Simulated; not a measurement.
Lattice thermal conductivity (direction average) of NaCl in the rock salt structure from the linearised phonon Boltzmann equation (three-phonon plus isotope scattering), LDA; third-order constants from a 54-atom supercell out to 5.8 Å, harmonic mesh 6×6×6, k mesh 6×6×6, scattering mesh 15×15×15.

```tsv
T (K)	κ (W/m/K)
200	?
250	12.9
300	10.9
400	8.31
500	6.73
600	5.68
800	4.35
```

Task: Fit a power law y = A x^b to κ (y) against T (x) over the rows shown, predict the withheld row, and say how far to trust it.

Result: With u = ln x and v = ln y, the means are 6.085 and 2.030, Σ(u−ū)(v−v̄) = -0.8851 and Σ(u−ū)² = 0.9453, so the slope is -0.936 and the intercept 7.728. The largest residual of the fit, taken in κ itself and not in its logarithm, is 0.020 W/m/K. At x = 200 it predicts 15.9; the computed value is 16.0, so the extrapolation misses by -0.1 (-0.6 %). The form of the fit is imposed, not derived, and one withheld row is a single test of it.

Computed at 300 K against measurement: lattice thermal conductivity 11 computed, 7.1 measured W/(m K) (+53 %; Cormac Toher, Corey Oses, Jose J. Plata et al., Physical Review Materials (2017), arXiv:1611.05714).  

The result is for a perfect infinite crystal and omits four-phonon processes and thermal expansion: one LDA cell serves all temperatures.

The crystal is held in this phase throughout; melting and phase transitions are not modelled.
